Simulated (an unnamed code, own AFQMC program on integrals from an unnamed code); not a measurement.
# BNH₄ (singlet): AFQMC on the coupled-cluster ladder at scale of all distances = 1.512, 6-31G

Aim: compute BNH₄ (singlet) with auxiliary-field quantum Monte Carlo on the same integrals as coupled cluster, and set the energies side by side.

Computed with the unnamed code, Gaussian basis, and an in-house AFQMC program on its integrals; all values are calculated. Level: 6-31G, frozen cores.

Plan: PBE (unrestricted); r2SCAN (unrestricted); PBE0 (unrestricted); B3LYP (unrestricted); wB97M-V (unrestricted); B2PLYP (unrestricted); CCSD(T) on RHF; CCSDT(Q) on RHF; Phaseless AFQMC, CISD trial on RHF; Phaseless AFQMC, single-determinant trial on RHF; UHF; CCSD(T) on UHF; CCSDT(Q) on UHF; Phaseless AFQMC, CISD trial on UHF; Phaseless AFQMC, single-determinant trial on UHF.

6 further runs of the same task are left out: 6 that didn't finish.

## Step 1: What is computed

The geometry derives from a PBE0/def2-TZVP stationary point (not a proven minimum). All distances are scaled together.

6 atoms, charge 0, spin multiplicity 1.

Atoms are counted from 1 here; the program's logs count them from 0.

No contacts short enough for the rule that draws bonds.

## Step 2: PBE (unrestricted)

Contents of in.yaml:

```yaml
crystal:
  periodic: [false, false, false]
  atoms:
    - {symbol: B, position_ang: [0.000000, 0.000000, 1.159939]}
    - {symbol: N, position_ang: [0.000000, 0.000000, -0.934136]}
    - {symbol: H, position_ang: [0.000000, 1.582919, 2.037526]}
    - {symbol: H, position_ang: [0.000000, -1.582919, 2.037526]}
    - {symbol: H, position_ang: [0.000000, 1.272123, -1.767639]}
    - {symbol: H, position_ang: [0.000000, -1.272123, -1.767639]}
basis:
  gaussian: {orbitals: 6-31G}
magnetization: {spin_polarized: true, initial_magnetization: 0}
hamiltonian: {xc: {name: PBE}}
output: {orbitals: {seedname: orbitals}}
```

Started as:

```
> dft run in.yaml --threads 1 --pin off --events-out ev --progress --plain --max-ram 1382MiB
```

The log of the run:

```text
Functional definition: PBE
  name "PBE"
  cite "Perdew, Burke & Ernzerhof, Phys. Rev. Lett. 77, 3865 (1996) doi:10.1103/PhysRevLett.77.3865"
  parent pbe
  parameter kappa = 0.804
  parameter beta = 0.06672455060314922
  exchange = pbe_x(kappa = kappa, mu = beta*pi^2/3)
  correlation = pbe_c(beta = beta)
386 factors; integrals over basis functions are off by at most 2.6e-4 eV
mean field evaluation 1: about -2208.7138 eV, gradient 4.1e1 eV
mean field evaluation 2: about -2111.9229 eV, gradient 9.6e1 eV
mean field evaluation 4: about -2212.9948 eV, gradient 2.1e1 eV
mean field evaluation 8: about -2217.0866 eV, gradient 2.8e-1 eV
mean field evaluation 16: about -2213.9208 eV, gradient 1.7e1 eV
mean field evaluation 32: about -2215.8866 eV, gradient 1.9e-5 eV
mean field -2217.07943594 eV, -81.4761664803 hartree, gradient 1.3e-5 eV, S^2 0.000000; 9 other end points of the search recorded, 0 dependent functions left out
reference -2217.07946210 eV, -81.4761674416 hartree; 8, 8 occupied and 18, 18 virtual orbitals, 386 factors
Total energy: -2217.07946210 eV, -81.4761674416 hartree
```

Wall time 1.4 s (1 thread of Intel Xeon Platinum 8488C (Sapphire Rapids), shared host).

From the report: ⟨S²⟩ of the determinant 0.000 (pure singlet: 0.00).

## Step 3: r2SCAN (unrestricted)

Changes to in.yaml since step 2:

```diff
@@ -12,3 +12,2 @@
 magnetization: {spin_polarized: true, initial_magnetization: 0}
-hamiltonian: {xc: {name: PBE}}
-output: {orbitals: {seedname: orbitals}}
+hamiltonian: {xc: {name: r2SCAN}}
```

The command is unchanged.

The log of the run (excerpt; [...] marks lines left out):

```text
Functional definition: r2SCAN
  name "r2SCAN"
  cite "Furness, Kaplan, Ning, Perdew & Sun, J. Phys. Chem. Lett. 11, 8208 (2020) doi:10.1021/acs.jpclett.0c02405"
  cite "Furness, Kaplan, Ning, Perdew & Sun, J. Phys. Chem. Lett. 11, 9248 (2020) doi:10.1021/acs.jpclett.0c03077"
  parent r2scan
[...]
386 factors; integrals over basis functions are off by at most 2.6e-4 eV
[...]
mean field -2218.15104752 eV, -81.5155474796 hartree, gradient 2.6e-6 eV, S^2 0.000000; 6 other end points of the search recorded, 0 dependent functions left out
reference -2218.15105501 eV, -81.5155477547 hartree; 8, 8 occupied and 18, 18 virtual orbitals, 386 factors
Total energy: -2218.15105501 eV, -81.5155477547 hartree
```

It took 2.2 s on 1 thread of Intel Xeon Platinum 8488C (Sapphire Rapids), shared host.

From the report: ⟨S²⟩ of the determinant 0.000 (pure singlet: 0.00).

## Step 4: PBE0 (unrestricted)

Changes to in.yaml since step 3:

```diff
@@ -12,2 +12,3 @@
 magnetization: {spin_polarized: true, initial_magnetization: 0}
-hamiltonian: {xc: {name: r2SCAN}}
+hamiltonian: {xc: {name: PBE0}}
+output: {orbitals: {seedname: orbitals}}
```

The command is unchanged.

The log of the run:

```text
Functional definition: PBE0
  name "PBE0"
  cite "Adamo & Barone, J. Chem. Phys. 110, 6158 (1999) doi:10.1063/1.478522"
  cite "Perdew, Burke & Ernzerhof, Phys. Rev. Lett. 77, 3865 (1996) doi:10.1103/PhysRevLett.77.3865"
  parent pbe
  parameter a = 0.25
  parameter kappa = 0.804
  parameter beta = 0.06672455060314922
  exchange = (1 - a)*pbe_x(kappa = kappa, mu = beta*pi^2/3) + a*exact_x
  correlation = pbe_c(beta = beta)
386 factors; integrals over basis functions are off by at most 2.6e-4 eV
mean field evaluation 1: about -2210.3378 eV, gradient 3.4e1 eV
mean field evaluation 2: about -2148.6100 eV, gradient 8.6e1 eV
mean field evaluation 4: about -2215.7755 eV, gradient 9.3e0 eV
mean field evaluation 8: about -2216.3447 eV, gradient 1.0e-2 eV
mean field evaluation 16: about -2216.0101 eV, gradient 2.2e0 eV
mean field -2216.34471223 eV, -81.4491658819 hartree, gradient 1.4e-5 eV, S^2 0.000000; 2 other end points of the search recorded, 0 dependent functions left out
reference -2216.34473169 eV, -81.4491665970 hartree; 8, 8 occupied and 18, 18 virtual orbitals, 386 factors
Total energy: -2216.34473169 eV, -81.4491665970 hartree
```

Wall time 0.6 s (1 thread of Intel Xeon Platinum 8488C (Sapphire Rapids), shared host).

From the report: ⟨S²⟩ of the determinant 0.000 (pure singlet: 0.00).

## Step 5: B3LYP (unrestricted)

Changes to in.yaml since step 4:

```diff
@@ -12,3 +12,2 @@
 magnetization: {spin_polarized: true, initial_magnetization: 0}
-hamiltonian: {xc: {name: PBE0}}
-output: {orbitals: {seedname: orbitals}}
+hamiltonian: {xc: {name: B3LYP}}
```

Launched as before.

The log of the run (excerpt; [...] marks lines left out):

```text
Functional definition: B3LYP
  name "B3LYP"
  cite "Stephens, Devlin, Chabalowski & Frisch, J. Phys. Chem. 98, 11623 (1994) doi:10.1021/j100096a001"
  cite "Becke, Phys. Rev. A 38, 3098 (1988) doi:10.1103/PhysRevA.38.3098"
  cite "Lee, Yang & Parr, Phys. Rev. B 37, 785 (1988) doi:10.1103/PhysRevB.37.785"
  cite "Vosko, Wilk & Nusair, Can. J. Phys. 58, 1200 (1980) doi:10.1139/p80-159"
[...]
386 factors; integrals over basis functions are off by at most 2.6e-4 eV
[...]
mean field -2219.82650139 eV, -81.5771192735 hartree, gradient 4.2e-5 eV, S^2 0.000000; 3 other end points of the search recorded, 0 dependent functions left out
reference -2219.82671949 eV, -81.5771272888 hartree; 8, 8 occupied and 18, 18 virtual orbitals, 386 factors
Total energy: -2219.82671949 eV, -81.5771272888 hartree
```

Run time: 0.66 s. Hardware: 1 thread of Intel Xeon Platinum 8488C (Sapphire Rapids), shared host.

From the report: ⟨S²⟩ of the determinant 0.000 (pure singlet: 0.00).

## Step 6: wB97M-V (unrestricted)

Changes to in.yaml since step 5:

```diff
@@ -12,2 +12,3 @@
 magnetization: {spin_polarized: true, initial_magnetization: 0}
-hamiltonian: {xc: {name: B3LYP}}
+hamiltonian: {xc: {name: wB97M-V}}
+output: {orbitals: {seedname: orbitals}}
```

Same command.

The log of the run (excerpt; [...] marks lines left out):

```text
Functional definition: wB97M-V
  name "wB97M-V"
  cite "Mardirossian & Head-Gordon, J. Chem. Phys. 144, 214110 (2016) doi:10.1063/1.4952647"
  cite "Becke, J. Chem. Phys. 107, 8554 (1997) doi:10.1063/1.475007"
  cite "Vydrov & Van Voorhis, J. Chem. Phys. 133, 244103 (2010) doi:10.1063/1.3521275"
  # Of w^i u^j: cxij and so on, Table III.
[...]
  gx(w, u) = 1 - cx + cx01*u + cx10*w
  gss(w, u) = css00 + css04*u^4 + css10*w + css20*w^2 + css43*w^4*u^3
  gos(w, u) = cos00 + cos10*w + (cos20 + cos21*u)*w^2 + (cos60 + cos61*u)*w^6
[...]
      + integral(e_c_pw_mod_opposite_spin*gos(b97_w_opposite, b97_u_opposite)) + vv10(b, c)
386 factors; integrals over basis functions are off by at most 2.6e-4 eV
130 factors; integrals over basis functions are off by at most 1.0e-5 eV
[...]
mean field -2217.78356977 eV, -81.5020429214 hartree, gradient 2.6e-5 eV, S^2 0.000000; 1 other end points of the search recorded, 0 dependent functions left out
reference -2217.78359886 eV, -81.5020439904 hartree; 8, 8 occupied and 18, 18 virtual orbitals, 386 factors
Total energy: -2217.78359886 eV, -81.5020439904 hartree
```

It took 2 s on 1 thread of Intel Xeon Platinum 8488C (Sapphire Rapids), shared host.

From the report: ⟨S²⟩ of the determinant 0.000 (pure singlet: 0.00).

## Step 7: B2PLYP (unrestricted)

Changes to in.yaml since step 6:

```diff
@@ -12,3 +12,3 @@
 magnetization: {spin_polarized: true, initial_magnetization: 0}
-hamiltonian: {xc: {name: wB97M-V}}
-output: {orbitals: {seedname: orbitals}}
+hamiltonian: {xc: {name: B2PLYP}}
+correlation: {electrons: outside_noble_gas}
```

Same command.

The log of the run (excerpt; [...] marks lines left out):

```text
Functional definition: B2PLYP
  name "B2PLYP"
  cite "Grimme, J. Chem. Phys. 124, 034108 (2006) doi:10.1063/1.2148954"
  cite "Becke, Phys. Rev. A 38, 3098 (1988) doi:10.1103/PhysRevA.38.3098"
  cite "Lee, Yang & Parr, Phys. Rev. B 37, 785 (1988) doi:10.1103/PhysRevB.37.785"
[...]
386 factors; integrals over basis functions are off by at most 2.6e-4 eV
[...]
mean field -2213.60530561 eV, -81.3484945455 hartree, gradient 3.8e-6 eV, S^2 0.000000; 8 other end points of the search recorded, 0 dependent functions left out
2 core orbitals not correlated: weight in the atoms' cores, before any rotation towards them, 1.000 or more for the frozen orbitals, at most 0.000 for the correlated occupied ones
reference -2213.60544439 eV, -81.3484996458 hartree; 6, 6 occupied and 18, 18 virtual orbitals, 386 factors
second order -8.82827467 eV of doubles, -0.00000000 eV of singles
Total energy: -2215.98907855 eV, -81.4360965855 hartree
```

It took 3.7 s on 1 thread of Intel Xeon Platinum 8488C (Sapphire Rapids), shared host.

From the report: ⟨S²⟩ of the determinant 0.000 (pure singlet: 0.00).

## Step 8: CCSD(T) on RHF

Changes to in.yaml since step 7:

```diff
@@ -11,4 +11,3 @@
   gaussian: {orbitals: 6-31G}
-magnetization: {spin_polarized: true, initial_magnetization: 0}
-hamiltonian: {xc: {name: B2PLYP}}
-correlation: {electrons: outside_noble_gas}
+magnetization: {spin_polarized: false}
+correlation: {method: ccsd_t, electrons: outside_noble_gas, hamiltonian_folder: ham}
```

The command is unchanged.

The log of the run (excerpt; [...] marks lines left out):

```text
Functional definition: HF
  name "HF"
  cite "Fock, Z. Phys. 61, 126 (1930) doi:10.1007/BF01340294"
  parent pbe
[...]
386 factors; integrals over basis functions are off by at most 2.6e-4 eV
[...]
mean field -2202.81215248 eV, -80.9518534838 hartree, gradient 3.4e-6 eV, S^2 0.000000; 1 other end points of the search recorded, 0 dependent functions left out; unrestricted orbitals would lower it
2 core orbitals not correlated: weight in the atoms' cores, before any rotation towards them, 1.000 or more for the frozen orbitals, at most 0.000 for the correlated occupied ones
reference -2202.81215248 eV, -80.9518534838 hartree; 6, 6 occupied and 18, 18 virtual orbitals, 386 factors
second order -6.12833124 eV of doubles, -0.00000000 eV of singles
cycle   1  -6.46515430 eV  change   -3.4e-1 eV  update   1.5e-1
[...]
cycle  15  -7.41302489 eV  change   -5.8e-6 eV  update   1.9e-6
perturbative correction -0.43659239 eV, -0.0160444743 hartree
Total energy: -2210.66176975 eV, -81.2403215979 hartree
```

Wall time 0.33 s (1 thread of Intel Xeon Platinum 8488C (Sapphire Rapids), shared host).

From the report: correlation -7.8496 eV; T1 0.059; largest double amplitude 0.10.

This run also writes the integrals to the folder ham.

## Step 9: CCSDT(Q) on RHF

Changes to in.yaml since step 8:

```diff
@@ -12,2 +12,2 @@
 magnetization: {spin_polarized: false}
-correlation: {method: ccsd_t, electrons: outside_noble_gas, hamiltonian_folder: ham}
+correlation: {method: ccsdt_q, electrons: outside_noble_gas}
```

Launched as before.

The log of the run (excerpt; [...] marks lines left out):

```text
Functional definition: HF
  name "HF"
  cite "Fock, Z. Phys. 61, 126 (1930) doi:10.1007/BF01340294"
  parent pbe
[...]
631 factors; integrals over basis functions are off by at most 9.9e-8 eV
[...]
mean field -2202.81221889 eV, -80.9518559245 hartree, gradient 3.4e-6 eV, S^2 0.000000; 1 other end points of the search recorded, 0 dependent functions left out; unrestricted orbitals would lower it
2 core orbitals not correlated: weight in the atoms' cores, before any rotation towards them, 1.000 or more for the frozen orbitals, at most 0.000 for the correlated occupied ones
reference -2202.81221889 eV, -80.9518559245 hartree; 6, 6 occupied and 18, 18 virtual orbitals, 631 factors
second order -6.12841271 eV of doubles, -0.00000000 eV of singles
cycle   1  -6.46518129 eV  change   -3.4e-1 eV  update   1.7e-1
[...]
cycle  22  -7.92637410 eV  change    4.1e-7 eV  update   3.5e-7
perturbative correction -0.09635211 eV, -0.0035408746 hartree
Total energy: -2210.83494510 eV, -81.2466856747 hartree
```

Wall time 1.6 s (1 thread of Intel Xeon Platinum 8488C (Sapphire Rapids), shared host).

From the report: correlation -8.0227 eV; T1 0.070; largest double amplitude 0.14.

## Step 10: Phaseless AFQMC, CISD trial on RHF

It reads the integrals that the CCSD(T) run on this determinant wrote.

Started as:

```
> afqmc ham --method phaseless --trial cisd --walkers 70 --populations 1 --least-time 40 --time-step 0.005 --steps-per-block 50 --equilibration-blocks 40 --max-blocks 300 --target-error 0.00084 --factor-cut 1e-05 --seed 9152 --release-times 0.24,0.51,0.99,1.62,2.4 --release-step 0.03 --release-every 4 --taylor-order 6
```

The log of the run:

```text
orbitals 24  electrons 6 6  factors 155 of 386
reference energy -80.95185348 Eh
CCSD correlation -0.27242368 Eh in 16 cycles, weight of the determinant in the CISD state 0.7439
energy of the start -81.224277 Eh
 block  time / (1/Eh)  mean weight  energy / Eh
     1     0.250  1.0006  -81.217853
     2     0.500  0.9995  -81.217754
     3     0.750  1.0004  -81.219874
     4     1.000  0.9999  -81.220389
     5     1.250  1.0003  -81.232676
     6     1.500  1.0019  -81.237225
     7     1.750  1.0013  -81.231878
     8     2.000  0.9988  -81.234704
     9     2.250  1.0013  -81.246263
    10     2.500  1.0014  -81.239084
    17     4.250  0.9993  -81.246584
    25     6.250  1.0012  -81.244608
    33     8.250  1.0008  -81.275840
    41    10.250  0.9998  -81.240009
    49    12.250  0.9997  -81.244306
    57    14.250  0.9990  -81.229287
    65    16.250  1.0002  -81.245347
    73    18.250  1.0014  -81.252391
    81    20.250  1.0006  -81.247624
    89    22.250  1.0004  -81.233638
    97    24.250  0.9971  -81.230573
   105    26.250  0.9999  -81.271467
   113    28.250  1.0004  -81.242931
   121    30.250  1.0006  -81.233418
   129    32.250  1.0013  -81.227470
   137    34.250  1.0024  -81.221191
   145    36.250  1.0008  -81.231577
   153    38.250  1.0030  -81.227994
   161    40.250  0.9994  -81.235250
   169    42.250  1.0009  -81.252787
   177    44.250  0.9999  -81.236160
   185    46.250  1.0013  -81.235078
   193    48.250  0.9976  -81.219747
   201    50.250  1.0006  -81.213279
   209    52.250  1.0011  -81.225232
   217    54.250  0.9996  -81.237374
   225    56.250  1.0006  -81.227398
   233    58.250  1.0032  -81.256054
   241    60.250  0.9998  -81.234989
   249    62.250  1.0006  -81.251501
   257    64.250  1.0010  -81.225688
   265    66.250  1.0006  -81.252684
   273    68.250  0.9966  -81.243565
   281    70.250  0.9973  -81.235091
   289    72.250  1.0009  -81.253014
   297    74.250  1.0029  -81.252151
   305    76.250  1.0005  -81.246928
   313    78.250  0.9985  -81.260282
   321    80.250  1.0013  -81.239742
   329    82.250  1.0009  -81.244572
   337    84.250  1.0005  -81.245034
blocks merged  error / Eh  count
     1  0.000950  300
     2  0.001220  150
     4  0.001507  75
     8  0.001675  37
    16  0.002022  18
    32  0.002161  9
released: time / (1/Eh)  energy / Eh  error  mean overlap
  0.24  -81.243019  0.001598  0.9977
  0.51  -81.244528  0.001710  0.9939
  0.99  -81.244483  0.001469  1.0039
  1.62  -81.244135  0.002191  1.0024
  2.40  -81.246076  0.002724  1.0352
energy -81.242080 +/- 0.002022 Eh
```

Energy -2210.7096 ± 0.0550 eV. Caveats: constraint bias not in the error; error above the target.

## Step 11: Phaseless AFQMC, single-determinant trial on RHF (settings varied)

It reads the integrals that the CCSD(T) run on this determinant wrote.

Started as:

```
> afqmc ham --method phaseless --trial hf --walkers 20 --populations 1 --least-time 40 --time-step 0.0025 --steps-per-block 25 --equilibration-blocks 160 --max-blocks 640 --target-error 0.00168 --factor-cut 1e-05 --seed 1614 --taylor-order 8
```

The log of the run:

```text
orbitals 24  electrons 6 6  factors 155 of 386
reference energy -80.95185348 Eh
CCSD correlation -0.27242368 Eh in 16 cycles, weight of the determinant in the CISD state 0.7439
energy of the start -80.951853 Eh
 block  time / (1/Eh)  mean weight  energy / Eh
     1     0.062  0.9989  -80.974416
     2     0.125  1.0011  -81.001374
     3     0.188  1.0003  -81.032899
     4     0.250  1.0010  -81.053200
     5     0.312  0.9994  -81.073050
     6     0.375  0.9999  -81.060186
     7     0.438  0.9997  -81.047557
     8     0.500  1.0004  -81.069387
     9     0.562  1.0020  -81.045142
    10     0.625  1.0009  -81.058600
    21     1.312  0.9999  -81.122632
    41     2.562  0.9960  -81.246262
    61     3.812  0.9999  -81.180326
    81     5.062  1.0000  -81.161399
   101     6.312  0.9970  -81.229603
   121     7.562  1.0003  -81.184109
   141     8.812  0.9996  -81.129452
   161    10.062  1.0003  -81.195110
   181    11.312  1.0002  -81.199427
   201    12.563  1.0010  -81.336040
   221    13.812  1.0040  -81.348195
   241    15.062  0.9993  -81.406118
   261    16.312  0.9996  -81.214953
   281    17.562  1.0003  -81.172375
   301    18.812  1.0009  -81.348694
   321    20.062  1.0005  -81.279230
   341    21.312  1.0023  -81.451014
   361    22.562  0.9995  -81.167469
   381    23.812  1.0009  -81.262580
   401    25.062  1.0005  -81.082711
   421    26.312  0.9999  -81.215081
   441    27.562  0.9976  -81.133807
   461    28.813  1.0016  -81.113325
   481    30.063  0.9982  -81.162165
   501    31.312  0.9987  -81.240839
   521    32.562  1.0001  -81.288128
   541    33.812  1.0019  -81.279197
   561    35.062  0.9995  -81.400473
   581    36.312  1.0000  -81.451628
   601    37.562  0.9966  -81.196945
   621    38.812  1.0013  -81.259956
   641    40.062  1.0034  -81.180457
   661    41.312  0.9996  -81.210120
   681    42.562  0.9983  -81.152857
   701    43.812  1.0010  -81.452150
   721    45.062  0.9963  -81.541306
   741    46.312  1.0019  -81.275813
   761    47.562  0.9987  -81.338099
   781    48.812  1.0015  -81.263194
blocks merged  error / Eh  count
     1  0.004779  640
     2  0.006499  320
     4  0.008795  160
     8  0.011359  80
    16  0.014733  40
    32  0.017360  20
    64  0.022605  10
energy -81.282173 +/- 0.017360 Eh
```

Energy -2211.8006 ± 0.4724 eV. The run doesn't count as converged. Caveats: constraint bias not in the error; error above the target. The error still grows with block length (0.4009 to 0.6151 eV), so the bar may be too small.

## Step 12: UHF

Changes to in.yaml since step 9:

```diff
@@ -11,3 +11,4 @@
   gaussian: {orbitals: 6-31G}
-magnetization: {spin_polarized: false}
-correlation: {method: ccsdt_q, electrons: outside_noble_gas}
+magnetization: {spin_polarized: true, initial_magnetization: 0}
+hamiltonian: {xc: hf}
+output: {orbitals: {seedname: orbitals}}
```

Started as:

```
> dft run in.yaml --threads 1 --pin off --events-out ev --progress --plain --max-ram 1382MiB
```

The log of the run (excerpt; [...] marks lines left out):

```text
Functional definition: HF
  name "HF"
  cite "Fock, Z. Phys. 61, 126 (1930) doi:10.1007/BF01340294"
  parent pbe
[...]
386 factors; integrals over basis functions are off by at most 2.6e-4 eV
[...]
mean field -2203.76040557 eV, -80.9867011421 hartree, gradient 7.2e-6 eV, S^2 1.904240; 10 other end points of the search recorded, 0 dependent functions left out
reference -2203.76040557 eV, -80.9867011421 hartree; 8, 8 occupied and 18, 18 virtual orbitals, 386 factors
Total energy: -2203.76040557 eV, -80.9867011421 hartree
```

Run time: 0.6 s. Hardware: 1 thread of Intel Xeon Platinum 8488C (Sapphire Rapids), shared host.

From the report: ⟨S²⟩ of the determinant 1.904 (pure singlet: 0.00). The determinant is far from a pure spin state, so its energy mixes those of several spin states (harmless only where they are near-degenerate, as at dissociation).

[end of part 1 of 2]
